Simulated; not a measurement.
# C3H2ClN: one molecule under many settings

Aim: run C3H2ClN under a spread of inputs, and see what each costs and gives.

Computed with an electronic-structure code, Gaussian basis. Level: the settings change from run to run.

## Step 1: The geometry

An earlier PBE0-D4 in a triple-zeta def2 set relaxation fixed the geometry.

SMILES `C=C1N=C1Cl`, 7 atoms, charge 0, spin multiplicity 1.

Atoms are counted from 1 here; the program's logs count them from 0.

Bond lengths: C1–C2 1.313 Å, C1–H6 1.081 Å, C1–H7 1.082 Å, C2–N3 1.461 Å, C2–C4 1.384 Å, N3–C4 1.268 Å, C4–Cl5 1.671 Å. Angles: C2–C1–H6 120.2°, C2–C1–H7 120.6°, H6–C1–H7 119.2°, C1–C2–N3 144.9°, C1–C2–C4 162.2°, N3–C2–C4 52.8°, C2–N3–C4 60.5°, C2–C4–N3 66.7°, C2–C4–Cl5 154.2°, N3–C4–Cl5 139.0°.

Coordinates:

```
C     0.5392   -0.2428    1.1848
C     0.1129   -0.1301   -0.0518
N     0.2505   -0.6372   -1.4154
C    -0.5798    0.2899   -1.1745
Cl   -1.6937    1.2295   -1.9912
H     0.1305    0.3892    1.9613
H     1.3017   -0.9665    1.4411
```

## Step 2: B3LYP5/def2-mTZVP

Contents of in.yaml:

```yaml
crystal:
  periodic: [false, false, false]
  atoms:
    - {symbol: C, position_ang: [0.539219, -0.242801, 1.184812]}
    - {symbol: C, position_ang: [0.112877, -0.130065, -0.051765]}
    - {symbol: N, position_ang: [0.250461, -0.637207, -1.415405]}
    - {symbol: C, position_ang: [-0.579759, 0.289859, -1.174532]}
    - {symbol: Cl, position_ang: [-1.693688, 1.229488, -1.991186]}
    - {symbol: H, position_ang: [0.130538, 0.389247, 1.961295]}
    - {symbol: H, position_ang: [1.301651, -0.966521, 1.441079]}
basis:
  gaussian: {orbitals: def2-mTZVP}
hamiltonian: {xc: {name: B3LYP5}}
output: {forces: true}
```

Command:

```
dft run in.yaml --threads 2 --pin off --events-out ev --progress --plain --max-ram 4352MiB
```

Standard output (excerpt; [...] marks lines left out):

```text
Functional definition: B3LYP5
  name "B3LYP5"
  cite "Stephens, Devlin, Chabalowski & Frisch, J. Phys. Chem. 98, 11623 (1994) doi:10.1021/j100096a001"
  cite "Becke, Phys. Rev. A 38, 3098 (1988) doi:10.1103/PhysRevA.38.3098"
  cite "Lee, Yang & Parr, Phys. Rev. B 37, 785 (1988) doi:10.1103/PhysRevB.37.785"
  cite "Vosko, Wilk & Nusair, Can. J. Phys. 58, 1200 (1980) doi:10.1139/p80-159"
[...]
936 factors; integrals over basis functions are off by at most 1.2e-3 eV
[...]
mean field -17150.35852553 eV, -630.2640508828 hartree, gradient 4.8e-5 eV, S^2 0.000000; 0 other end points of the search recorded, 0 dependent functions left out
[...]
reference -17150.35877108 eV, -630.2640599065 hartree; 22, 22 occupied and 82, 82 virtual orbitals, 936 factors
Total energy: -17150.35877108 eV, -630.2640599065 hartree
Atom 0 at     0.539219    -0.242801     1.184812 Å, force     0.026018    -0.008560     0.068683 eV/Å
Atom 1 at     0.112877    -0.130065    -0.051765 Å, force    -0.017731     0.129019     0.414087 eV/Å
Atom 2 at     0.250461    -0.637207    -1.415405 Å, force     0.154468    -0.282617    -0.457382 eV/Å
Atom 3 at    -0.579759     0.289859    -1.174532 Å, force     0.481870    -0.395296     0.394616 eV/Å
Atom 4 at    -1.693688     1.229488    -1.991186 Å, force    -0.668528     0.563359    -0.491571 eV/Å
Atom 5 at     0.130538     0.389247     1.961295 Å, force     0.030582    -0.023181     0.032026 eV/Å
Atom 6 at     1.301651    -0.966521     1.441079 Å, force    -0.006679     0.017277     0.039542 eV/Å
Dipole moment:    -0.216324     0.251898     0.101384 e Å
```

Wall time 1.6 s (2 threads of INTEL XEON PLATINUM 8581C at 2.10GHz, shared host).

Largest force 1.003 eV/Å, dipole 1.67 D.

## Step 3: B3LYP/ANO-RCC-VTZP

Set apart from the defaults: density fitting with cc-pVTZ-jkfit, D4 dispersion, high accuracy.

in.yaml: that of step 2 with these lines changed.

```diff
@@ -11,4 +11,5 @@
 basis:
-  gaussian: {orbitals: def2-mTZVP}
-hamiltonian: {xc: {name: B3LYP5}}
+  gaussian: {orbitals: ANO-RCC-VTZP, fitting: {mean_field: cc-pVTZ-jkfit}}
+hamiltonian: {xc: {name: B3LYP}, dispersion: d4}
+accuracy: high
 output: {forces: true}
```

Same command.

Standard output (excerpt; [...] marks lines left out):

```text
Functional definition: B3LYP
  name "B3LYP"
  cite "Stephens, Devlin, Chabalowski & Frisch, J. Phys. Chem. 98, 11623 (1994) doi:10.1021/j100096a001"
  cite "Becke, Phys. Rev. A 38, 3098 (1988) doi:10.1103/PhysRevA.38.3098"
  cite "Lee, Yang & Parr, Phys. Rev. B 37, 785 (1988) doi:10.1103/PhysRevB.37.785"
  cite "Vosko, Wilk & Nusair, Can. J. Phys. 58, 1200 (1980) doi:10.1139/p80-159"
[...]
497 factors; integrals over basis functions are off by at most 3.5e-1 eV
[...]
mean field -17196.57424247 eV, -631.9624471542 hartree, gradient 4.4e-8 eV, S^2 0.000000; 0 other end points of the search recorded, 0 dependent functions left out
[...]
reference -17196.57428437 eV, -631.9624486940 hartree; 22, 22 occupied and 160, 160 virtual orbitals, 497 factors
Total energy: -17196.82102661 eV, -631.9715163040 hartree
Relativity: scalar
Atom 0 at     0.539219    -0.242801     1.184812 Å, force     0.028741    -0.007057     0.084874 eV/Å
Atom 1 at     0.112877    -0.130065    -0.051765 Å, force    -0.003811     0.086662     0.309639 eV/Å
Atom 2 at     0.250461    -0.637207    -1.415405 Å, force     0.052789    -0.133818    -0.295842 eV/Å
Atom 3 at    -0.579759     0.289859    -1.174532 Å, force     0.241514    -0.205652     0.169238 eV/Å
Atom 4 at    -1.693688     1.229488    -1.991186 Å, force    -0.301902     0.255010    -0.219375 eV/Å
Atom 5 at     0.130538     0.389247     1.961295 Å, force     0.041104    -0.055565    -0.048278 eV/Å
Atom 6 at     1.301651    -0.966521     1.441079 Å, force    -0.058433     0.060421    -0.000256 eV/Å
Dipole moment:    -0.218168     0.250689     0.089686 e Å
```

Wall time 7.5 s (2 threads of INTEL XEON PLATINUM 8581C at 2.10GHz, shared host).

Largest force 0.452 eV/Å, dipole 1.65 D.

## Step 4: PBEsol/6-31G

Set apart from the defaults: multiplicity 3, a grid of angular degree 11, D3(BJ) with three-body dispersion.

in.yaml: that of step 3 with these lines changed.

```diff
@@ -11,5 +11,5 @@
 basis:
-  gaussian: {orbitals: ANO-RCC-VTZP, fitting: {mean_field: cc-pVTZ-jkfit}}
-hamiltonian: {xc: {name: B3LYP}, dispersion: d4}
-accuracy: high
+  gaussian: {orbitals: 6-31G, final_grid: {core_spheres: 5, valence_spheres: 4, degree: 11}}
+magnetization: {spin_polarized: true, initial_magnetization: 2}
+hamiltonian: {xc: {name: PBEsol}, dispersion: d3bjatm}
 output: {forces: true}
```

The command is unchanged.

Standard output (excerpt; [...] marks lines left out):

```text
Functional definition: PBEsol
  name "PBEsol"
  cite "Perdew et al., Phys. Rev. Lett. 100, 136406 (2008) doi:10.1103/PhysRevLett.100.136406"
  cite "Perdew, Burke & Ernzerhof, Phys. Rev. Lett. 77, 3865 (1996) doi:10.1103/PhysRevLett.77.3865"
  parent pbesol
[...]
717 factors; integrals over basis functions are off by at most 2.4e-4 eV
[...]
mean field -17098.07072282 eV, -628.3425095751 hartree, gradient 9.2e-6 eV, S^2 2.006345; 6 other end points of the search recorded, 0 dependent functions left out
[...]
reference -17098.07077421 eV, -628.3425114636 hartree; 23, 21 occupied and 30, 32 virtual orbitals, 717 factors
Total energy: -17098.12952664 eV, -628.3446705755 hartree
Atom 0 at     0.539219    -0.242801     1.184812 Å, force     1.378432    -0.551256     3.298531 eV/Å
Atom 1 at     0.112877    -0.130065    -0.051765 Å, force    -3.444632     2.193791    -5.189006 eV/Å
Atom 2 at     0.250461    -0.637207    -1.415405 Å, force     7.741036    -8.972482    -3.474838 eV/Å
Atom 3 at    -0.579759     0.289859    -1.174532 Å, force    -4.525951     6.211552     5.649525 eV/Å
Atom 4 at    -1.693688     1.229488    -1.991186 Å, force    -1.423002     1.188834    -1.087157 eV/Å
Atom 5 at     0.130538     0.389247     1.961295 Å, force    -0.098149     0.235234     0.500058 eV/Å
Atom 6 at     1.301651    -0.966521     1.441079 Å, force     0.372266    -0.305674     0.302886 eV/Å
Dipole moment:    -0.021522     0.194569     0.644520 e Å
```

It took 1.7 s on 2 threads of INTEL XEON PLATINUM 8581C at 2.10GHz, shared host.

Largest force 12.349 eV/Å, dipole 3.24 D, ⟨S²⟩ 2.006.

## Step 5: rPW86-PBE/cc-pVDZ

This run has charge +1, multiplicity 2, finite nuclei, D3(BJ) with three-body dispersion.

in.yaml: that of step 4 with these lines changed.

```diff
@@ -11,5 +11,6 @@
 basis:
-  gaussian: {orbitals: 6-31G, final_grid: {core_spheres: 5, valence_spheres: 4, degree: 11}}
-magnetization: {spin_polarized: true, initial_magnetization: 2}
-hamiltonian: {xc: {name: PBEsol}, dispersion: d3bjatm}
+  gaussian: {orbitals: cc-pVDZ, nuclear_model: gaussian}
+total_charge: 1
+magnetization: {spin_polarized: true, initial_magnetization: 1}
+hamiltonian: {xc: {name: rPW86-PBE}, dispersion: d3bjatm}
 output: {forces: true}
```

Launched as before.

Standard output (excerpt; [...] marks lines left out):

```text
Functional definition: rPW86-PBE
  name "rPW86-PBE"
  cite "Murray, Lee & Langreth, J. Chem. Theory Comput. 5, 2754 (2009) doi:10.1021/ct900365q"
  cite "Perdew, Burke & Ernzerhof, Phys. Rev. Lett. 77, 3865 (1996) doi:10.1103/PhysRevLett.77.3865"
  parent pbe
[...]
1118 factors; their error is unknown
[...]
mean field -17164.50546582 eV, -630.7839413492 hartree, gradient 2.9e-5 eV, S^2 0.754450; 3 other end points of the search recorded, 0 dependent functions left out
[...]
reference -17164.50554322 eV, -630.7839441936 hartree; 22, 21 occupied and 62, 63 virtual orbitals, 1118 factors
Total energy: -17164.65751562 eV, -630.7895290761 hartree
Atom 0 at     0.539219    -0.242801     1.184812 Å, force     1.303090    -0.452367     3.375541 eV/Å
Atom 1 at     0.112877    -0.130065    -0.051765 Å, force    -1.508869     0.137697    -5.354946 eV/Å
Atom 2 at     0.250461    -0.637207    -1.415405 Å, force     2.821518    -2.799808     0.496206 eV/Å
Atom 3 at    -0.579759     0.289859    -1.174532 Å, force    -3.012874     3.306795     0.657085 eV/Å
Atom 4 at    -1.693688     1.229488    -1.991186 Å, force     0.154048    -0.129282     0.115897 eV/Å
Atom 5 at     0.130538     0.389247     1.961295 Å, force    -0.221636     0.365057     0.505314 eV/Å
Atom 6 at     1.301651    -0.966521     1.441079 Å, force     0.464723    -0.428091     0.204904 eV/Å
Dipole moment:     0.273044    -0.063545     0.824493 e Å
```

It took 4 s on 2 threads of INTEL XEON PLATINUM 8581C at 2.10GHz, shared host.

Largest force 5.565 eV/Å, ⟨S²⟩ 0.754.

## Step 6: B2GP-PLYP/def2-SVPD

in.yaml: that of step 5 with these lines changed.

```diff
@@ -11,6 +11,3 @@
 basis:
-  gaussian: {orbitals: cc-pVDZ, nuclear_model: gaussian}
-total_charge: 1
-magnetization: {spin_polarized: true, initial_magnetization: 1}
-hamiltonian: {xc: {name: rPW86-PBE}, dispersion: d3bjatm}
-output: {forces: true}
+  gaussian: {orbitals: def2-SVPD}
+hamiltonian: {xc: {name: B2GP-PLYP}}
```

Same command.

Standard output (excerpt; [...] marks lines left out):

```text
Functional definition: B2GP-PLYP
  name "B2GP-PLYP"
  cite "Karton, Tarnopolsky, Lamère, Schatz & Martin, J. Phys. Chem. A 112, 12868 (2008) doi:10.1021/jp801805p"
  cite "Becke, Phys. Rev. A 38, 3098 (1988) doi:10.1103/PhysRevA.38.3098"
  cite "Lee, Yang & Parr, Phys. Rev. B 37, 785 (1988) doi:10.1103/PhysRevB.37.785"
[...]
1204 factors; integrals over basis functions are off by at most 9.5e-4 eV
[...]
mean field -17126.62302885 eV, -629.3917874680 hartree, gradient 3.9e-6 eV, S^2 0.000000; 0 other end points of the search recorded, 0 dependent functions left out
9 core orbitals not correlated: weight in the atoms' cores, before any rotation towards them, 1.000 or more for the frozen orbitals, at most 0.000 for the correlated occupied ones
reference -17126.62314778 eV, -629.3917918389 hartree; 13, 13 occupied and 101, 101 virtual orbitals, 1204 factors
second order -22.54975949 eV of doubles, -0.00000000 eV of singles
Total energy: -17134.74106120 eV, -629.6901196545 hartree
```

Wall time 2.9 s (2 threads of INTEL XEON PLATINUM 8581C at 2.10GHz, shared host).

## Step 7: r2SCAN50/def2-SVPD

Options: charge -1, multiplicity 2, D3(BJ) with three-body dispersion, relativity set to scalar.

in.yaml: that of step 6 with these lines changed.

```diff
@@ -12,2 +12,5 @@
   gaussian: {orbitals: def2-SVPD}
-hamiltonian: {xc: {name: B2GP-PLYP}}
+total_charge: -1
+magnetization: {spin_polarized: true, initial_magnetization: 1}
+hamiltonian: {xc: {name: r2SCAN50}, dispersion: d3bjatm, pseudopotentials: {relativity: scalar}}
+output: {forces: true}
```

Same command.

Standard output (excerpt; [...] marks lines left out):

```text
Functional definition: r2SCAN50
  name "r2SCAN50"
  cite "Bursch, Neugebauer, Ehlert & Grimme, J. Chem. Phys. 156, 134105 (2022) doi:10.1063/5.0086040"
  cite "Furness, Kaplan, Ning, Perdew & Sun, J. Phys. Chem. Lett. 11, 8208 (2020) doi:10.1021/acs.jpclett.0c02405"
  cite "Furness, Kaplan, Ning, Perdew & Sun, J. Phys. Chem. Lett. 11, 9248 (2020) doi:10.1021/acs.jpclett.0c03077"
  parent r2scan
[...]
1204 factors; integrals over basis functions are off by at most 9.5e-4 eV
[...]
mean field -17176.35611530 eV, -631.2194446851 hartree, gradient 7.3e-5 eV, S^2 0.770489; 0 other end points of the search recorded, 0 dependent functions left out
[...]
reference -17176.35612706 eV, -631.2194451170 hartree; 23, 22 occupied and 100, 101 virtual orbitals, 1204 factors
Total energy: -17176.40945164 eV, -631.2214047594 hartree
Relativity: scalar
Atom 0 at     0.539219    -0.242801     1.184812 Å, force     0.524037    -0.244173     1.124502 eV/Å
Atom 1 at     0.112877    -0.130065    -0.051765 Å, force    -1.602531     0.704593    -3.599234 eV/Å
Atom 2 at     0.250461    -0.637207    -1.415405 Å, force     4.110386    -4.386118    -0.431209 eV/Å
Atom 3 at    -0.579759     0.289859    -1.174532 Å, force    -2.381004     3.350336     3.285489 eV/Å
Atom 4 at    -1.693688     1.229488    -1.991186 Å, force    -0.713245     0.597748    -0.538818 eV/Å
Atom 5 at     0.130538     0.389247     1.961295 Å, force     0.013179     0.010973     0.091990 eV/Å
Atom 6 at     1.301651    -0.966521     1.441079 Å, force     0.049178    -0.033359     0.067281 eV/Å
Dipole moment:    -0.437414     0.448198    -0.023975 e Å
```

Run time: 6.5 s. Hardware: 2 threads of INTEL XEON PLATINUM 8581C at 2.10GHz, shared host.

Largest force 6.027 eV/Å, ⟨S²⟩ 0.770.

## Step 8: r2SCANh/aug-cc-pVTZ

This run has D3(BJ) dispersion.

in.yaml: that of step 7 with these lines changed.

```diff
@@ -11,6 +11,4 @@
 basis:
-  gaussian: {orbitals: def2-SVPD}
-total_charge: -1
-magnetization: {spin_polarized: true, initial_magnetization: 1}
-hamiltonian: {xc: {name: r2SCAN50}, dispersion: d3bjatm, pseudopotentials: {relativity: scalar}}
+  gaussian: {orbitals: aug-cc-pVTZ}
+hamiltonian: {xc: {name: r2SCANh}, dispersion: d3bj}
 output: {forces: true}
```

Launched as before.

Standard output (excerpt; [...] marks lines left out):

```text
Warning: the engine holds no damping parameters fitted to this dispersion correction and functional, so the run takes those fitted to r2scanh beside the three-body term, which d3bj leaves out (hamiltonian.dispersion, under Limitations)
Functional definition: r2SCANh
  name "r2SCANh"
  cite "Bursch, Neugebauer, Ehlert & Grimme, J. Chem. Phys. 156, 134105 (2022) doi:10.1063/5.0086040"
  cite "Furness, Kaplan, Ning, Perdew & Sun, J. Phys. Chem. Lett. 11, 8208 (2020) doi:10.1021/acs.jpclett.0c02405"
  cite "Furness, Kaplan, Ning, Perdew & Sun, J. Phys. Chem. Lett. 11, 9248 (2020) doi:10.1021/acs.jpclett.0c03077"
  parent r2scan
[...]
1268 factors; their error is unknown
[...]
mean field -17151.36425325 eV, -630.3010106949 hartree, gradient 2.2e-5 eV, S^2 0.000000; 0 other end points of the search recorded, 0 dependent functions left out
[...]
reference -17151.36427503 eV, -630.3010114952 hartree; 22, 22 occupied and 258, 258 virtual orbitals, 1268 factors
Total energy: -17151.40781818 eV, -630.3026116763 hartree
Atom 0 at     0.539219    -0.242801     1.184812 Å, force     0.037845    -0.020955     0.068284 eV/Å
Atom 1 at     0.112877    -0.130065    -0.051765 Å, force    -0.095820     0.127031     0.102756 eV/Å
Atom 2 at     0.250461    -0.637207    -1.415405 Å, force     0.101245    -0.163692    -0.219160 eV/Å
Atom 3 at    -0.579759     0.289859    -1.174532 Å, force     0.117877    -0.052493     0.261536 eV/Å
Atom 4 at    -1.693688     1.229488    -1.991186 Å, force    -0.127254     0.102406    -0.111102 eV/Å
Atom 5 at     0.130538     0.389247     1.961295 Å, force     0.029392    -0.051250    -0.077691 eV/Å
Atom 6 at     1.301651    -0.966521     1.441079 Å, force    -0.063285     0.058954    -0.024623 eV/Å
Dipole moment:    -0.214422     0.245589     0.085162 e Å
```

Wall time 9 s (2 threads of INTEL XEON PLATINUM 8581C at 2.10GHz, shared host); peak memory 0.87 GiB.

Largest force 0.292 eV/Å, dipole 1.62 D.

## Step 9: B2PLYP/6-31G

This run has atoms shaken by 0.08 Å.

Contents of in.yaml:

```yaml
crystal:
  periodic: [false, false, false]
  atoms:
    - {symbol: C, position_ang: [0.410838, -0.098963, 1.284621]}
    - {symbol: C, position_ang: [0.038136, -0.180247, -0.171283]}
    - {symbol: N, position_ang: [0.256532, -0.722578, -1.515212]}
    - {symbol: C, position_ang: [-0.507580, 0.213091, -1.165416]}
    - {symbol: Cl, position_ang: [-1.721760, 1.226890, -1.988513]}
    - {symbol: H, position_ang: [0.290479, 0.450857, 1.921316]}
    - {symbol: H, position_ang: [1.401512, -0.968008, 1.403396]}
basis:
  gaussian: {orbitals: 6-31G}
hamiltonian: {xc: {name: B2PLYP}}
output: {forces: true}
```

The command is unchanged.

Standard output (excerpt; [...] marks lines left out):

```text
Functional definition: B2PLYP
  name "B2PLYP"
  cite "Grimme, J. Chem. Phys. 124, 034108 (2006) doi:10.1063/1.2148954"
  cite "Becke, Phys. Rev. A 38, 3098 (1988) doi:10.1103/PhysRevA.38.3098"
  cite "Lee, Yang & Parr, Phys. Rev. B 37, 785 (1988) doi:10.1103/PhysRevB.37.785"
[...]
717 factors; integrals over basis functions are off by at most 2.5e-4 eV
[...]
mean field -17129.68894028 eV, -629.5044576352 hartree, gradient 6.3e-6 eV, S^2 0.000000; 0 other end points of the search recorded, 0 dependent functions left out; unrestricted orbitals would lower it
9 core orbitals not correlated: weight in the atoms' cores, before any rotation towards them, 1.000 or more for the frozen orbitals, at most 0.000 for the correlated occupied ones
reference -17129.68906969 eV, -629.5044623908 hartree; 13, 13 occupied and 31, 31 virtual orbitals, 717 factors
second order -15.53115692 eV of doubles, -0.00000000 eV of singles
[...]
Total energy: -17133.88248206 eV, -629.6585674530 hartree
Atom 0 at     0.410838    -0.098963     1.284621 Å, force     5.861088   -16.052933   -19.411136 eV/Å
Atom 1 at     0.038136    -0.180247    -0.171283 Å, force     6.943571    -1.667644    20.548167 eV/Å
Atom 2 at     0.256532    -0.722578    -1.515212 Å, force     2.573257    -3.579131    -2.781022 eV/Å
Atom 3 at    -0.507580     0.213091    -1.165416 Å, force    -9.041284     6.823300   -11.447738 eV/Å
Atom 4 at    -1.721760     1.226890    -1.988513 Å, force     0.262880    -0.031336     0.217169 eV/Å
Atom 5 at     0.290479     0.450857     1.921316 Å, force    -3.345870    11.701242    12.704869 eV/Å
Atom 6 at     1.401512    -0.968008     1.403396 Å, force    -3.253642     2.806503     0.169691 eV/Å
Dipole moment:    -0.098180     0.236689     0.191718 e Å
```

It took 1.8 s on 2 threads of INTEL XEON PLATINUM 8581C at 2.10GHz, shared host.

Largest force 25.862 eV/Å, dipole 1.54 D.

## Step 10: r2SCAN0/aug-pcseg-2

Options: atoms shaken by 0.08 Å, D4 dispersion, the search for lower states set to full.

Contents of in.yaml:

```yaml
crystal:
  periodic: [false, false, false]
  atoms:
    - {symbol: C, position_ang: [0.459598, -0.365725, 1.212355]}
    - {symbol: C, position_ang: [0.097650, -0.227247, -0.056967]}
    - {symbol: N, position_ang: [0.085550, -0.634645, -1.432093]}
    - {symbol: C, position_ang: [-0.481182, 0.289037, -1.082977]}
    - {symbol: Cl, position_ang: [-1.708629, 1.131308, -2.149889]}
    - {symbol: H, position_ang: [-0.017185, 0.304344, 1.981221]}
    - {symbol: H, position_ang: [1.319181, -0.976658, 1.318259]}
basis:
  gaussian: {orbitals: aug-pcseg-2}
hamiltonian: {xc: {name: r2SCAN0}, dispersion: d4}
scf: {lower_state_search: full}
```

Same command.

Standard output (excerpt; [...] marks lines left out):

```text
Functional definition: r2SCAN0
  name "r2SCAN0"
  cite "Bursch, Neugebauer, Ehlert & Grimme, J. Chem. Phys. 156, 134105 (2022) doi:10.1063/5.0086040"
  cite "Furness, Kaplan, Ning, Perdew & Sun, J. Phys. Chem. Lett. 11, 8208 (2020) doi:10.1021/acs.jpclett.0c02405"
  cite "Furness, Kaplan, Ning, Perdew & Sun, J. Phys. Chem. Lett. 11, 9248 (2020) doi:10.1021/acs.jpclett.0c03077"
  parent r2scan
[...]
1251 factors; their error is unknown
[...]
mean field -17149.30453239 eV, -630.2253173491 hartree, gradient 2.9e-5 eV, S^2 0.000000; 0 other end points of the search recorded, 0 dependent functions left out
reference -17149.30455160 eV, -630.2253180551 hartree; 22, 22 occupied and 258, 258 virtual orbitals, 1251 factors
Total energy: -17149.34782936 eV, -630.2269084834 hartree
```

It took 6.5 s on 2 threads of INTEL XEON PLATINUM 8581C at 2.10GHz, shared host; peak memory 0.54 GiB.

## Step 11: The runs in one table

| level | charge | multiplicity | geometry | functions | energy (eV) | time |
| --- | --- | --- | --- | --- | --- | --- |
| B3LYP5/def2-mTZVP | 0 | 1 | relaxed | 104 | -17150.359 | 1.6 s |
| B3LYP/ANO-RCC-VTZP | 0 | 1 | relaxed | 182 | -17196.821 | 7.5 s |
| PBEsol/6-31G | 0 | 3 | relaxed | 53 | -17098.130 | 1.7 s |
| rPW86-PBE/cc-pVDZ | 1 | 2 | relaxed | 84 | -17164.658 | 4 s |
| B2GP-PLYP/def2-SVPD | 0 | 1 | relaxed | 123 | -17134.741 | 2.9 s |
| r2SCAN50/def2-SVPD | -1 | 2 | relaxed | 123 | -17176.409 | 6.5 s |
| r2SCANh/aug-cc-pVTZ | 0 | 1 | relaxed | 280 | -17151.408 | 9 s |
| B2PLYP/6-31G | 0 | 1 | shaken | 53 | -17133.882 | 1.8 s |
| r2SCAN0/aug-pcseg-2 | 0 | 1 | shaken | 280 | -17149.348 | 6.5 s |

## Step 12: What came out

| quantity | value |
| --- | --- |
| runs | 9 |
| quickest | B3LYP5/def2-mTZVP, 1.6 s |
| slowest | r2SCANh/aug-cc-pVTZ, 9 s |
| spread of total energies, same state and geometry | 62.1 eV |
| dipole, same state and geometry | 1.62 to 1.67 D |

What this shows: r2SCANh/aug-cc-pVTZ took 6 times as long as B3LYP5/def2-mTZVP. The jobs differ in tasks and options as well as level. The totals spread over 62 eV; they can't be compared across methods or bases. Some of these runs are scalar-relativistic and others not, which shifts the totals of all-electron atoms past neon by eV; core potentials, where a basis has them, take the core out of the total altogether. At the PBE0-D4/def2-TZVP geometry and in the same state, runs without warnings or point charges leave forces up to 1.00 eV/Å (B3LYP5/def2-mTZVP), against 25.9 eV/Å where the atoms were moved. At that geometry and state the dipole changes by 3 % between the lowest and highest value.

Hardware for the timed runs behind this: 2 threads of Intel Xeon Platinum 8581C. The machines were shared, and the program was a development build.
